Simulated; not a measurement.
# BSiH₂ (quartet): the correlation ladder at scale of all distances = 0.887, 6-31G, part 2 of 2

Gaussian basis; 6-31G, core rule «outside noble gas», up to 6 orbitals frozen. Earlier steps stand in the parts before.

## 9. CASSCF and MRCISD+Q, 5 electrons in 5 orbitals

Contents of in.yaml:

```yaml
crystal:
  periodic: [false, false, false]
  atoms:
    - {symbol: Si, position_ang: [0.000000, 0.000000, 0.576520]}
    - {symbol: B, position_ang: [0.000000, 0.000000, -1.191096]}
    - {symbol: H, position_ang: [0.000000, -0.954371, -1.644399]}
    - {symbol: H, position_ang: [0.000000, 0.954371, -1.644399]}
basis:
  gaussian: {orbitals: 6-31G}
magnetization: {spin_polarized: false, initial_magnetization: 3}
correlation: {method: fic_mrcisd_q, electrons: outside_noble_gas, active_space: {window: {electrons: 5, orbitals: 5}}}
```

The run is started by

```bash
dft run in.yaml --threads 1 --pin off --events-out ev --progress --plain --max-ram 2393MiB
```

The program printed (excerpt; [...] marks lines left out):

```text
Functional definition: HF
  name "HF"
  cite "Fock, Z. Phys. 61, 126 (1930) doi:10.1007/BF01340294"
  parent pbe
[...]
330 factors; integrals over basis functions are off by at most 1.8e-4 eV
[...]
mean field -8560.10247619 eV, -314.5779637541 hartree, gradient 2.4e-6 eV, S^2 3.750000; 0 other end points of the search recorded, 0 dependent functions left out
reference -8560.10247619 eV, -314.5779637541 hartree; 12, 9 occupied and 14, 17 virtual orbitals, 330 factors
state -8560.41485074 eV, -314.5894433071 hartree
contracted CI cycle   1: correlation 0.00000000 eV, 0.0000000000 hartree, residual 9.82e0 eV
contracted CI cycle   2: correlation -1.98408681 eV, -0.0729138455 hartree, residual 1.84e0 eV
contracted CI cycle   3: correlation -2.08070775 eV, -0.0764645994 hartree, residual 6.46e-1 eV
contracted CI cycle   4: correlation -2.09523816 eV, -0.0769985822 hartree, residual 2.87e-1 eV
[...]
contracted CI cycle   2: correlation -2.00800425 eV, -0.0737927949 hartree, residual 1.97e0 eV
contracted CI cycle   3: correlation -2.10682554 eV, -0.0774244104 hartree, residual 5.97e-1 eV
contracted CI cycle   4: correlation -2.11851174 eV, -0.0778538703 hartree, residual 2.36e-1 eV
contracted CI cycle   5: correlation -2.12022931 eV, -0.0779169901 hartree, residual 8.02e-2 eV
contracted CI cycle   6: correlation -2.12039622 eV, -0.0779231239 hartree, residual 2.13e-2 eV
contracted CI cycle   7: correlation -2.12040681 eV, -0.0779235129 hartree, residual 5.89e-3 eV
contracted CI cycle   8: correlation -2.12040768 eV, -0.0779235451 hartree, residual 1.71e-3 eV
contracted CI cycle   9: correlation -2.12040776 eV, -0.0779235479 hartree, residual 4.83e-4 eV
state -8560.38645173 eV, -314.5883996628 hartree; corrected -8562.63207489 eV, -314.6709247917 hartree
state -8560.41485074 eV, -314.5894433071 hartree; corrected -8562.65080876 eV, -314.6716132489 hartree
[...]
Total energy: -8562.65080876 eV, -314.6716132489 hartree
```

It took 0.93 s on 1 thread of Arm Neoverse V2, shared host.

From the report: 17 determinants; active occupations 1.99, 1.00, 1.00, 1.00, 0.01.

## 10. CASSCF and NEVPT2, 5 electrons in 5 orbitals

Changes to in.yaml since step 9:

```diff
@@ -10,2 +10,2 @@
 magnetization: {spin_polarized: false, initial_magnetization: 3}
-correlation: {method: fic_mrcisd_q, electrons: outside_noble_gas, active_space: {window: {electrons: 5, orbitals: 5}}}
+correlation: {method: sc_nevpt2, electrons: outside_noble_gas, active_space: {window: {electrons: 5, orbitals: 5}}}
```

Same command.

The program printed (excerpt; [...] marks lines left out):

```text
Functional definition: HF
  name "HF"
  cite "Fock, Z. Phys. 61, 126 (1930) doi:10.1007/BF01340294"
  parent pbe
[...]
330 factors; integrals over basis functions are off by at most 1.8e-4 eV
[...]
mean field -8560.10247619 eV, -314.5779637541 hartree, gradient 2.4e-6 eV, S^2 3.750000; 0 other end points of the search recorded, 0 dependent functions left out
reference -8560.10247619 eV, -314.5779637541 hartree; 12, 9 occupied and 14, 17 virtual orbitals, 330 factors
state -8560.41485074 eV, -314.5894433071 hartree
state -8560.41485074 eV, -314.5894433071 hartree; corrected -8562.01355447 eV, -314.6481945855 hartree
state -8560.38645173 eV, -314.5883996628 hartree
state -8560.38645173 eV, -314.5883996628 hartree; corrected -8562.08222726 eV, -314.6507182640 hartree
state -8560.38645173 eV, -314.5883996628 hartree; corrected -8562.08222726 eV, -314.6507182640 hartree
WARN: the results are in doubt because another end's mean lies 0.028 eV lower, and its corrected mean 0.069 eV higher
Total energy: -8562.08222726 eV, -314.6507182640 hartree
In doubt: another end's mean lies 0.028 eV lower, and its corrected mean 0.069 eV higher
```

Wall time 0.57 s (1 thread of Arm Neoverse V2, shared host).

From the report: 11 determinants; active occupations 1.99, 1.00, 1.00, 1.00, 0.01. The program marks this result as in doubt; its last lines say why.

## 11. CASSCF and MRCISD+Q, 9 electrons in 10 orbitals

Changes to in.yaml since step 10:

```diff
@@ -10,2 +10,2 @@
 magnetization: {spin_polarized: false, initial_magnetization: 3}
-correlation: {method: sc_nevpt2, electrons: outside_noble_gas, active_space: {window: {electrons: 5, orbitals: 5}}}
+correlation: {method: fic_mrcisd_q, electrons: outside_noble_gas, active_space: {window: {electrons: 9, orbitals: 10}, shells: [{species: B, l: s, shell: 2}, {species: B, l: p, shell: 2}, {species: H, l: s, shell: 1}, {species: Si, l: s, shell: 3}, {species: Si, l: p, shell: 3}]}}
```

Launched as before.

The program printed (excerpt; [...] marks lines left out):

```text
Functional definition: HF
  name "HF"
  cite "Fock, Z. Phys. 61, 126 (1930) doi:10.1007/BF01340294"
  parent pbe
[...]
561 factors; integrals over basis functions are off by at most 1.4e-7 eV
[...]
mean field -8560.10252447 eV, -314.5779655284 hartree, gradient 2.9e-6 eV, S^2 3.750000; 0 other end points of the search recorded, 0 dependent functions left out
reference -8560.10252447 eV, -314.5779655284 hartree; 12, 9 occupied and 14, 17 virtual orbitals, 561 factors
state -8561.64840233 eV, -314.6347754917 hartree
contracted CI cycle   1: correlation 0.00000000 eV, 0.0000000000 hartree, residual 6.68e0 eV
contracted CI cycle   2: correlation -0.94157601 eV, -0.0346022800 hartree, residual 1.56e0 eV
contracted CI cycle   3: correlation -0.98864478 eV, -0.0363320254 hartree, residual 3.35e-1 eV
contracted CI cycle   4: correlation -0.99088882 eV, -0.0364144925 hartree, residual 8.21e-2 eV
contracted CI cycle   5: correlation -0.99101092 eV, -0.0364189797 hartree, residual 2.11e-2 eV
contracted CI cycle   6: correlation -0.99101874 eV, -0.0364192670 hartree, residual 5.34e-3 eV
contracted CI cycle   7: correlation -0.99101923 eV, -0.0364192851 hartree, residual 1.45e-3 eV
state -8561.64840233 eV, -314.6347754917 hartree; corrected -8562.66424752 eV, -314.6721071141 hartree
Total energy: -8562.66424752 eV, -314.6721071141 hartree
Checks for a lower state left out: starts, orbital_swaps
```

Wall time 5 s (1 thread of Arm Neoverse V2, shared host); peak memory 0.51 GiB.

From the report: 6,356 determinants; active occupations 1.98, 1.98, 1.97, 1.01, 1.00, 0.99, 0.03, 0.02, 0.01, 0.01.

## 12. CASSCF and NEVPT2, 9 electrons in 10 orbitals

Contents of in.yaml:

```yaml
crystal:
  periodic: [false, false, false]
  atoms:
    - {symbol: Si, position_ang: [0.000000, 0.000000, 0.576520]}
    - {symbol: B, position_ang: [0.000000, 0.000000, -1.191096]}
    - {symbol: H, position_ang: [0.000000, -0.954371, -1.644399]}
    - {symbol: H, position_ang: [0.000000, 0.954371, -1.644399]}
basis:
  gaussian: {orbitals: 6-31G}
magnetization: {spin_polarized: false, initial_magnetization: 3}
correlation: {method: sc_nevpt2, electrons: outside_noble_gas, active_space: {window: {electrons: 9, orbitals: 10}, shells: [{species: B, l: s, shell: 2}, {species: B, l: p, shell: 2}, {species: H, l: s, shell: 1}, {species: Si, l: s, shell: 3}, {species: Si, l: p, shell: 3}]}}
```

Same command.

The program printed:

```text
Functional definition: HF
  name "HF"
  cite "Fock, Z. Phys. 61, 126 (1930) doi:10.1007/BF01340294"
  parent pbe
  exchange = exact_x
  correlation = 0
561 factors; integrals over basis functions are off by at most 1.4e-7 eV
mean field evaluation 1: about -8558.9799 eV, gradient 9.7e0 eV
mean field evaluation 2: about -8558.9813 eV, gradient 9.7e0 eV
mean field evaluation 4: about -8559.9426 eV, gradient 1.8e0 eV
mean field evaluation 8: about -8560.1022 eV, gradient 1.5e-1 eV
mean field -8560.10252447 eV, -314.5779655284 hartree, gradient 2.9e-6 eV, S^2 3.750000; 0 other end points of the search recorded, 0 dependent functions left out
reference -8560.10252447 eV, -314.5779655284 hartree; 12, 9 occupied and 14, 17 virtual orbitals, 561 factors
state -8561.64840233 eV, -314.6347754917 hartree
state -8561.64840233 eV, -314.6347754917 hartree; corrected -8562.38613049 eV, -314.6618865019 hartree
Total energy: -8562.38613049 eV, -314.6618865019 hartree
Checks for a lower state left out: starts, orbital_swaps
```

Wall time 2.7 s (1 thread of Arm Neoverse V2, shared host).

From the report: 6,356 determinants; active occupations 1.98, 1.98, 1.97, 1.01, 1.00, 0.99, 0.03, 0.02, 0.01, 0.01.

## 13. Full CI

Contents of in.yaml:

```yaml
crystal:
  periodic: [false, false, false]
  atoms:
    - {symbol: Si, position_ang: [0.000000, 0.000000, 0.576520]}
    - {symbol: B, position_ang: [0.000000, 0.000000, -1.191096]}
    - {symbol: H, position_ang: [0.000000, -0.954371, -1.644399]}
    - {symbol: H, position_ang: [0.000000, 0.954371, -1.644399]}
basis:
  gaussian: {orbitals: 6-31G}
magnetization: {spin_polarized: false, initial_magnetization: 3}
correlation: {method: fci, electrons: outside_noble_gas}
```

Same command.

The program printed:

```text
Functional definition: HF
  name "HF"
  cite "Fock, Z. Phys. 61, 126 (1930) doi:10.1007/BF01340294"
  parent pbe
  exchange = exact_x
  correlation = 0
561 factors; integrals over basis functions are off by at most 1.4e-7 eV
mean field evaluation 1: about -8558.9799 eV, gradient 9.7e0 eV
mean field evaluation 2: about -8558.9813 eV, gradient 9.7e0 eV
mean field evaluation 4: about -8559.9426 eV, gradient 1.8e0 eV
mean field evaluation 8: about -8560.1022 eV, gradient 1.5e-1 eV
mean field -8560.10252447 eV, -314.5779655284 hartree, gradient 2.9e-6 eV, S^2 3.750000; 0 other end points of the search recorded, 0 dependent functions left out
mean field evaluation 16: about -8559.7307 eV, gradient 2.9e0 eV
6 core orbitals not correlated: weight in the atoms' cores, before any rotation towards them, 1.000 or more for the frozen orbitals, at most 0.000 for the correlated occupied ones
reference -8560.10252447 eV, -314.5779655284 hartree; 6, 3 occupied and 14, 17 virtual orbitals, 561 factors
state -8562.67975635 eV, -314.6726770530 hartree
Total energy: -8562.67975635 eV, -314.6726770530 hartree
```

Wall time 2 min (1 thread of Arm Neoverse V2, shared host); peak memory 1.3 GiB.

From the report: 11,075,136 determinants, symmetry A2.

## 14. How many determinants matter

Natural occupations of the FCI state about the gap (report; correlated orbitals 1 to 10): 1.976, 1.973, 1.951, 1.005, 0.997, 0.981, 0.030, 0.020, 0.015, 0.014. The count of effectively unpaired electrons, Σ n²(2 − n)², is 3.02; a single determinant of this spin has 3.

## 15. The ladder

The yardstick is full CI for this spin, exact in this basis with these frozen cores. Rows without a time come out of other runs: HF, MP2 and CCSD of CCSD(T), CCSDT of CCSDT(Q), CASSCF and MRCISD of the multireference runs. The times of RCCSD(T), UCCSD(T) include forces.

Differences are taken before rounding.

```csv
method,energy from the lowest RHF (kJ/mol),from FCI (kJ/mol),time
RHF,0.0,+248.7,
UHF,-1.3,+247.4,
RMP2,-184.4,+64.3,
UMP2,-184.7,+64.0,
CISD,-233.4,+15.3,0.78 s
RCCSD,-241.3,+7.3,
UCCSD,-241.4,+7.3,
RCCSD(T),-246.8,+1.9,0.66 s
UCCSD(T),-246.8,+1.9,0.66 s
BCCD(T),-246.8,+1.9,0.57 s
RCCSDT,-248.4,+0.3,
UCCSDT,-248.4,+0.3,
RCCSDT(Q),-248.6,+0.1,2.8 s
UCCSDT(Q),-248.6,0.0,2.5 s
CASSCF pair,-30.1,+218.5,
MRCISD pair,-232.6,+16.0,
MRCISD+Q pair,-245.9,+2.8,0.93 s
CASSCF valence,-149.2,+99.5,
NEVPT2 valence,-220.3,+28.3,2.7 s
MRCISD valence,-244.8,+3.9,
MRCISD+Q valence,-247.2,+1.5,5 s
FCI,-248.7,0,2 min
```

Among the levels timed on like hardware and quicker than the yardstick, those that no quicker one beats, quickest first: BCCD(T) (0.57 s, +1.9 kJ/mol); UCCSDT(Q) (2.5 s, 0.0 kJ/mol). Runs this short are mostly start-up, so their order is noise.

Not comparable, so not listed: CASSCF and NEVPT2, 5 electrons in 5 orbitals (they don't share determinant, frozen orbitals or solution with the rows shown, or repeat one).

## 16. Outcome

This closing draws on all 2 parts.

| quantity | value |
| --- | --- |
| FCI below the RHF energy | -2.5773 eV |
| RMP2 from FCI | +64.3 kJ/mol |
| UMP2 from FCI | +64.0 kJ/mol |
| RCCSD from FCI | +7.3 kJ/mol |
| RCCSD(T) from FCI | +1.9 kJ/mol |
| UCCSD(T) from FCI | +1.9 kJ/mol |
| RCCSDT(Q) from FCI | +0.1 kJ/mol |
| UCCSDT(Q) from FCI | 0.0 kJ/mol |
| MRCISD+Q pair from FCI | +2.8 kJ/mol |
| NEVPT2 valence from FCI | +28.3 kJ/mol |
| MRCISD+Q valence from FCI | +1.5 kJ/mol |
| levels within 1 kcal/mol (43 meV) | RCCSD(T), UCCSD(T), BCCD(T), RCCSDT, UCCSDT, RCCSDT(Q), UCCSDT(Q), MRCISD+Q pair, MRCISD valence, MRCISD+Q valence |
| T1 diagnostic | 0.030 |
| effectively unpaired electrons | 3.02 |

**Reading.** RCCSD(T) lands +1.9 kJ/mol from the yardstick (0.8 % of the correlation energy). One determinant dominates. Of the multireference levels listed MRCISD+Q valence comes nearest in total energy (+1.5 kJ/mol), which doesn't show that its space is the better one. These misses are within one basis, not against nature; the frozen cores of restricted and unrestricted runs differ, which can shift their rows.
